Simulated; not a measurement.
# C4H8O: a spread of methods and bases

Aim: run C4H8O under a spread of inputs, and see what each costs and gives.

Computed with an electronic-structure code, Gaussian basis. Level: the settings change from run to run.

### Step 1. The relaxed structure

The structure was relaxed beforehand with PBE0-D4 in a triple-zeta def2 set.

SMILES `C=COCC`, 13 atoms, charge 0, spin multiplicity 1.

Atoms are counted from 1 here; the program's logs count them from 0.

Bond lengths: C1–C2 1.330 Å, C1–H6 1.081 Å, C1–H7 1.081 Å, C2–O3 1.343 Å, C2–H8 1.085 Å, O3–C4 1.415 Å, C4–C5 1.506 Å, C4–H9 1.097 Å, C4–H10 1.097 Å, C5–H11 1.091 Å, C5–H12 1.091 Å, C5–H13 1.092 Å. Angles: C2–C1–H6 118.6°, C2–C1–H7 123.6°, H6–C1–H7 117.7°, C1–C2–O3 128.2°, C1–C2–H8 121.6°, O3–C2–H8 110.2°, C2–O3–C4 116.8°, O3–C4–C5 108.2°, O3–C4–H9 109.3°, O3–C4–H10 109.3°, C5–C4–H9 111.2°, C5–C4–H10 111.2°, H9–C4–H10 107.6°, C4–C5–H11 110.8°, C4–C5–H12 110.8°, C4–C5–H13 110.0°, H11–C5–H12 108.4°, H11–C5–H13 108.4° and more.

### Step 2. PBE/def2-SVPD

Set apart from the defaults: density fitting with def2-universal-jkfit.

Input file in.yaml:

```yaml
crystal:
  periodic: [false, false, false]
  atoms:
    - {symbol: C, position_ang: [-1.483862, -0.016719, 1.648760]}
    - {symbol: C, position_ang: [-0.810978, -1.000473, 1.057916]}
    - {symbol: O, position_ang: [0.079733, -0.912749, 0.056412]}
    - {symbol: C, position_ang: [0.348950, 0.382568, -0.445711]}
    - {symbol: C, position_ang: [1.365316, 0.257083, -1.549489]}
    - {symbol: H, position_ang: [-2.168114, -0.264807, 2.447940]}
    - {symbol: H, position_ang: [-1.385644, 1.024637, 1.375272]}
    - {symbol: H, position_ang: [-0.934758, -2.035499, 1.359311]}
    - {symbol: H, position_ang: [-0.583600, 0.829548, -0.813164]}
    - {symbol: H, position_ang: [0.722984, 1.016101, 0.368644]}
    - {symbol: H, position_ang: [2.290501, -0.184749, -1.175085]}
    - {symbol: H, position_ang: [0.984792, -0.372160, -2.356098]}
    - {symbol: H, position_ang: [1.595080, 1.242521, -1.959909]}
basis:
  gaussian: {orbitals: def2-SVPD, fitting: {mean_field: def2-universal-jkfit}}
hamiltonian: {xc: {name: PBE}}
output: {forces: true}
```

On the command line:

```
$ dft run in.yaml --threads 4 --pin off --events-out ev --progress --plain --max-ram 10444MiB
```

The program printed, cut to the lines that bear on the results:

```text
Functional definition: PBE
  name "PBE"
  cite "Perdew, Burke & Ernzerhof, Phys. Rev. Lett. 77, 3865 (1996) doi:10.1103/PhysRevLett.77.3865"
  parent pbe
[...]
521 factors; integrals over basis functions are off by at most 2.4e-1 eV
[...]
mean field -6312.40965343 eV, -231.9767760587 hartree, gradient 3.3e-5 eV, S^2 0.000000; 0 other end points of the search recorded, 0 dependent functions left out
[...]
reference -6312.40969842 eV, -231.9767777120 hartree; 20, 20 occupied and 147, 147 virtual orbitals, 521 factors
Total energy: -6312.40969842 eV, -231.9767777120 hartree
Atom 0 at    -1.483862    -0.016719     1.648760 Å, force    -0.320645     0.452492     0.285387 eV/Å
Atom 1 at    -0.810978    -1.000473     1.057916 Å, force     0.229543    -0.507785    -0.172040 eV/Å
Atom 2 at     0.079733    -0.912749     0.056412 Å, force     0.245277    -0.316165    -0.222482 eV/Å
Atom 3 at     0.348950     0.382568    -0.445711 Å, force     0.220628    -0.076013    -0.232878 eV/Å
Atom 4 at     1.365316     0.257083    -1.549489 Å, force    -0.074423     0.063100     0.071845 eV/Å
Atom 5 at    -2.168114    -0.264807     2.447940 Å, force    -0.341095    -0.105600     0.393663 eV/Å
Atom 6 at    -1.385644     1.024637     1.375272 Å, force     0.021369     0.539345    -0.109596 eV/Å
Atom 7 at    -0.934758    -2.035499     1.359311 Å, force    -0.068502    -0.521346     0.157378 eV/Å
Atom 8 at    -0.583600     0.829548    -0.813164 Å, force    -0.423701     0.216246    -0.157101 eV/Å
Atom 9 at     0.722984     1.016101     0.368644 Å, force     0.158516     0.299340     0.369295 eV/Å
Atom 10 at     2.290501    -0.184749    -1.175085 Å, force     0.410456    -0.190996     0.161840 eV/Å
Atom 11 at     0.984792    -0.372160    -2.356098 Å, force    -0.165559    -0.273530    -0.359068 eV/Å
Atom 12 at     1.595080     1.242521    -1.959909 Å, force     0.108136     0.420913    -0.186242 eV/Å
Dipole moment:     0.064010     0.181390    -0.099060 e Å
```

It took 1.4 s on 4 threads of Arm Neoverse V1, shared host.

Largest force 0.624 eV/Å, dipole 1.04 D.

### Step 3. BLYP/cc-pVTZ

Set apart from the defaults: unrestricted orbitals, atoms shaken by 0.03 Å, D3(BJ) with three-body dispersion.

Input file in.yaml:

```yaml
crystal:
  periodic: [false, false, false]
  atoms:
    - {symbol: C, position_ang: [-1.473905, -0.025873, 1.612631]}
    - {symbol: C, position_ang: [-0.801546, -1.023566, 1.027827]}
    - {symbol: O, position_ang: [0.068001, -0.848570, 0.043463]}
    - {symbol: C, position_ang: [0.333899, 0.323601, -0.420829]}
    - {symbol: C, position_ang: [1.344245, 0.255361, -1.527107]}
    - {symbol: H, position_ang: [-2.137712, -0.229372, 2.445449]}
    - {symbol: H, position_ang: [-1.417062, 0.999252, 1.374443]}
    - {symbol: H, position_ang: [-0.924028, -2.007418, 1.393406]}
    - {symbol: H, position_ang: [-0.584634, 0.862698, -0.781737]}
    - {symbol: H, position_ang: [0.708371, 1.014417, 0.380786]}
    - {symbol: H, position_ang: [2.296508, -0.141616, -1.190918]}
    - {symbol: H, position_ang: [0.987128, -0.406008, -2.363892]}
    - {symbol: H, position_ang: [1.639460, 1.273274, -1.955055]}
basis:
  gaussian: {orbitals: cc-pVTZ}
magnetization: {spin_polarized: true, initial_magnetization: 0}
hamiltonian: {xc: {name: BLYP}, dispersion: d3bjatm}
output: {forces: true}
```

Same command.

The program printed, cut to the lines that bear on the results:

```text
Functional definition: BLYP
  name "BLYP"
  cite "Becke, Phys. Rev. A 38, 3098 (1988) doi:10.1103/PhysRevA.38.3098"
  cite "Lee, Yang & Parr, Phys. Rev. B 37, 785 (1988) doi:10.1103/PhysRevB.37.785"
[...]
1303 factors; their error is unknown
[...]
mean field -6323.84785475 eV, -232.3971222042 hartree, gradient 3.3e-5 eV, S^2 0.000000; 0 other end points of the search recorded, 0 dependent functions left out
[...]
reference -6323.84823724 eV, -232.3971362604 hartree; 20, 20 occupied and 242, 242 virtual orbitals, 1303 factors
Total energy: -6324.32555916 eV, -232.4146775174 hartree
Atom 0 at    -1.473905    -0.025873     1.612631 Å, force    -0.607100    -0.605074     0.861165 eV/Å
Atom 1 at    -0.801546    -1.023566     1.027827 Å, force    -1.034795     1.599708     1.117458 eV/Å
Atom 2 at     0.068001    -0.848570     0.043463 Å, force     0.097434    -5.932745     0.628689 eV/Å
Atom 3 at     0.333899     0.323601    -0.420829 Å, force     0.469816     6.175374    -1.361856 eV/Å
Atom 4 at     1.344245     0.255361    -1.527107 Å, force     0.776284     0.546133    -1.829355 eV/Å
Atom 5 at    -2.137712    -0.229372     2.445449 Å, force    -0.054202    -0.283370     0.013486 eV/Å
Atom 6 at    -1.417062     0.999252     1.374443 Å, force     0.259365     1.021183    -0.509987 eV/Å
Atom 7 at    -0.924028    -2.007418     1.393406 Å, force     0.191972    -1.212847    -0.077084 eV/Å
Atom 8 at    -0.584634     0.862698    -0.781737 Å, force     0.181402    -0.278186    -0.025975 eV/Å
Atom 9 at     0.708371     1.014417     0.380786 Å, force     0.029859    -0.193491    -0.109444 eV/Å
Atom 10 at     2.296508    -0.141616    -1.190918 Å, force     0.243296    -0.404328     0.300335 eV/Å
Atom 11 at     0.987128    -0.406008    -2.363892 Å, force     0.223156     0.564244     0.526505 eV/Å
Atom 12 at     1.639460     1.273274    -1.955055 Å, force    -0.776488    -0.996599     0.466063 eV/Å
Dipole moment:     0.047090     0.069783    -0.028125 e Å
```

Wall time 4.1 s (4 threads of Arm Neoverse V1, shared host); peak memory 0.38 GiB.

Largest force 6.341 eV/Å, dipole 0.43 D, ⟨S²⟩ 0.000.

### Step 4. PBE/def2-mTZVP

Set apart from the defaults: multiplicity 3, a point charge of 1.00 e beside it, D3(BJ) dispersion.

Input file in.yaml:

```yaml
crystal:
  periodic: [false, false, false]
  atoms:
    - {symbol: C, position_ang: [-1.483862, -0.016719, 1.648760]}
    - {symbol: C, position_ang: [-0.810978, -1.000473, 1.057916]}
    - {symbol: O, position_ang: [0.079733, -0.912749, 0.056412]}
    - {symbol: C, position_ang: [0.348950, 0.382568, -0.445711]}
    - {symbol: C, position_ang: [1.365316, 0.257083, -1.549489]}
    - {symbol: H, position_ang: [-2.168114, -0.264807, 2.447940]}
    - {symbol: H, position_ang: [-1.385644, 1.024637, 1.375272]}
    - {symbol: H, position_ang: [-0.934758, -2.035499, 1.359311]}
    - {symbol: H, position_ang: [-0.583600, 0.829548, -0.813164]}
    - {symbol: H, position_ang: [0.722984, 1.016101, 0.368644]}
    - {symbol: H, position_ang: [2.290501, -0.184749, -1.175085]}
    - {symbol: H, position_ang: [0.984792, -0.372160, -2.356098]}
    - {symbol: H, position_ang: [1.595080, 1.242521, -1.959909]}
basis:
  gaussian: {orbitals: def2-mTZVP, point_charges: [{charge: 1.00, position_ang: [4.873, 0.562, -0.952]}]}
magnetization: {spin_polarized: true, initial_magnetization: 2}
hamiltonian: {xc: {name: PBE}, dispersion: d3bj}
```

Launched as before.

The program printed:

```text
Functional definition: PBE
  name "PBE"
  cite "Perdew, Burke & Ernzerhof, Phys. Rev. Lett. 77, 3865 (1996) doi:10.1103/PhysRevLett.77.3865"
  parent pbe
  parameter kappa = 0.804
  parameter beta = 0.06672455060314922
  exchange = pbe_x(kappa = kappa, mu = beta*pi^2/3)
  correlation = pbe_c(beta = beta)
1240 factors; their error is unknown
mean field evaluation 1: about -6299.3015 eV, gradient 5.6e1 eV
mean field evaluation 2: about -6276.8742 eV, gradient 7.9e1 eV
mean field evaluation 4: about -6310.1536 eV, gradient 2.2e1 eV
mean field evaluation 8: about -6314.0344 eV, gradient 4.2e0 eV
mean field evaluation 16: about -6314.2190 eV, gradient 3.8e-1 eV
mean field -6314.21998746 eV, -232.0433046069 hartree, gradient 3.6e-5 eV, S^2 2.004605; 1 other end points of the search recorded, 0 dependent functions left out
reference -6314.22003250 eV, -232.0433062623 hartree; 21, 19 occupied and 103, 105 virtual orbitals, 1240 factors
Total energy: -6314.45180382 eV, -232.0518237013 hartree
```

It took 4.1 s on 4 threads of Arm Neoverse V1, shared host; peak memory 0.28 GiB.

⟨S²⟩ 2.005.

### Step 5. RPA/aug-pcseg-2

This run has charge +1, multiplicity 2, restricted open-shell orbitals, coordinates scaled by 0.96, a point charge of 0.50 e beside it, correlated electrons set to all, high accuracy.

Input file in.yaml:

```yaml
crystal:
  periodic: [false, false, false]
  atoms:
    - {symbol: C, position_ang: [-1.424508, -0.016051, 1.582810]}
    - {symbol: C, position_ang: [-0.778539, -0.960454, 1.015599]}
    - {symbol: O, position_ang: [0.076544, -0.876239, 0.054155]}
    - {symbol: C, position_ang: [0.334992, 0.367265, -0.427883]}
    - {symbol: C, position_ang: [1.310704, 0.246800, -1.487509]}
    - {symbol: H, position_ang: [-2.081389, -0.254215, 2.350022]}
    - {symbol: H, position_ang: [-1.330218, 0.983652, 1.320261]}
    - {symbol: H, position_ang: [-0.897368, -1.954079, 1.304938]}
    - {symbol: H, position_ang: [-0.560256, 0.796366, -0.780638]}
    - {symbol: H, position_ang: [0.694065, 0.975457, 0.353898]}
    - {symbol: H, position_ang: [2.198881, -0.177359, -1.128081]}
    - {symbol: H, position_ang: [0.945400, -0.357273, -2.261854]}
    - {symbol: H, position_ang: [1.531277, 1.192820, -1.881512]}
basis:
  gaussian: {orbitals: aug-pcseg-2, point_charges: [{charge: 0.50, position_ang: [5.690, 0.895, 0.207]}]}
total_charge: 1
magnetization: {spin_polarized: false, initial_magnetization: 1}
hamiltonian: {xc: {name: HSE06}}
correlation: {method: rpa, electrons: all}
accuracy: high
```

Launched as before.

The program printed, cut to the lines that bear on the results:

```text
Functional definition: HSE06
  name "HSE06"
  cite "Heyd, Scuseria & Ernzerhof, J. Chem. Phys. 118, 8207 (2003) doi:10.1063/1.1564060"
  cite "Krukau, Vydrov, Izmaylov & Scuseria, J. Chem. Phys. 125, 224106 (2006) doi:10.1063/1.2404663"
  cite "Heyd & Scuseria, J. Chem. Phys. 120, 7274 (2004) doi:10.1063/1.1668634"
  cite "Ernzerhof & Perdew, J. Chem. Phys. 109, 3313 (1998) doi:10.1063/1.476928"
  cite "Perdew, Burke & Ernzerhof, Phys. Rev. Lett. 77, 3865 (1996) doi:10.1103/PhysRevLett.77.3865"
  parent pbe
[...]
  # The whole range is PBE's own exchange, as in plane waves. The composition of these papers is wPBEh.
[...]
6081 factors; integrals over basis functions are off by at most 3.1e-9 eV
204 factors; integrals over basis functions are off by at most 2.4e-9 eV
[...]
mean field -6308.59785171 eV, -231.8366949291 hartree, gradient 2.4e-8 eV, S^2 0.750000; 1 other end points of the search recorded, 0 dependent functions left out
[...]
reference -6276.43585954 eV, -230.6547635171 hartree; 20, 19 occupied and 394, 395 virtual orbitals, 6081 factors
Total energy: -6314.58448223 eV, -232.0566995428 hartree
```

Wall time 3.3 min (4 threads of Arm Neoverse V1, shared host); peak memory 6.9 GiB.

(Continued in part 2 of 2.)
